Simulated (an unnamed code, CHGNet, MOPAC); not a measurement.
# Volume per atom of black phosphorus: levels of theory against measurement

Reference value: 18.97 Å³/atom (measured, temperature not stated, not corrected to a static lattice; as tabulated in Appalakondaiah et al. (2012), arXiv:1211.3512).

Q: What do AM1 semi-empirical Hartree-Fock (MOPAC), CHGNet-r²SCAN, PBE, rVV10, HSE06-D3(BJ) give, and how far is each from the reference?

A: 
| level (code) | value (Å³/atom) | difference (%) |
|---|---|---|
| AM1 semi-empirical Hartree-Fock (MOPAC) | 21.59 | +13.8 |
| CHGNet-r²SCAN | 21.00 | +10.7 |
| PBE (unnamed code) | 21.34 | +12.5 |
| rVV10 (unnamed code) | 20.43 | +7.7 |
| HSE06-D3(BJ) (unnamed code) | 17.51 | -7.7 |

Leaving aside AM1 semi-empirical Hartree-Fock (MOPAC) (doubt noted below): The reference's temperature isn't stated, so close values are not ranked against it. Off by more than 3.8 %, or 5.2 % on the side where a correction would as a rule narrow the miss (bounds picked here): PBE (+12.5 %), CHGNet-r²SCAN (+10.7 %), rVV10 (+7.7 %), HSE06-D3(BJ) (-7.7 %).

The measured value isn't corrected to a static lattice, so vibrations enter the comparison. A static lattice is as a rule a little smaller than the measured one.  AM1 semi-empirical Hartree-Fock (MOPAC): the cell has another shape than the first-principles one, perhaps another minimum in the same group. AM1 semi-empirical Hartree-Fock (MOPAC): the method was fitted mainly to molecules. AM1 semi-empirical Hartree-Fock (MOPAC): the run uses a supercell at the zone centre in place of a k mesh. PBE: for a layered or molecular solid the relaxed cell lies over 5 % above the published volume, where the minimum can be shallow. PBE: the cell comes from a level without a dispersion term, which matters for the spacing of layers, chains or molecules. Cutoffs and k meshes differ between the levels. The unnamed code's density-functional and Hartree–Fock values are scalar-relativistic unless marked +SOC, with PAW data made under PBE.

Machine-learned potentials (CHGNet-r²SCAN) are trained on DFT data: a solid inside that data is no test of them.

Differences are worked out from the printed values.

The unnamed code is a program for electronic structure.
